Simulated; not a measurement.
Corundum Cr2O3 was calculated with r²SCAN (plane waves, PAW).

Numerical settings: plane-wave cutoff 500 eV, 10×10×10 k mesh, Fermi–Dirac smearing 0.05 eV, ferromagnetic start, spin-polarised with parallel moments, scalar-relativistic PAW data made under PBE.

Cell (relaxed at this level):

Cr$_{2}$O$_{3}$ is modelled in the trigonal space group R-3c, hexagonal axes (No. 167), the corundum structure, Pearson symbol hR10. Cell: a = b = 4.996 Å, c = 13.520 Å, α = β = 90.00°, γ = 120.00°. Cr on 12c has 6 O at 1.970–2.022 Å (octahedral). O on 18e is coordinated by 4 Cr at 1.970–2.022 Å. (Neighbours: up to the widest gap in distance over summed covalent radii, below 1.35, at either atom; cation-cation and far metal-metal contacts left out.)
(The calculation used a cell of 10 atoms; values per cell refer to that cell.)

Give the computed magnetic moment (largest site, within a sphere) and band gap.


- magnetic moment (largest site, within a sphere): 2.46 μB
- band gap: 2.03 eV (on the SCF k mesh)

Measured, for comparison: band gap 3.3 ± 0.1 eV (temperature not stated, not corrected to a static lattice, middle of the range; as tabulated in Medasani et al. (2019), arXiv:1904.04625). Computed (rounded) less measured: band gap -1.27 eV. The computed state is ferromagnetic, whereas the ground state of Cr2O3 is antiferromagnetic, so this difference isn't the miss of r²SCAN alone.

Moments are spin moments.

Computed values are for the static lattice.

It cost roughly 12 core-minutes of CPU time.
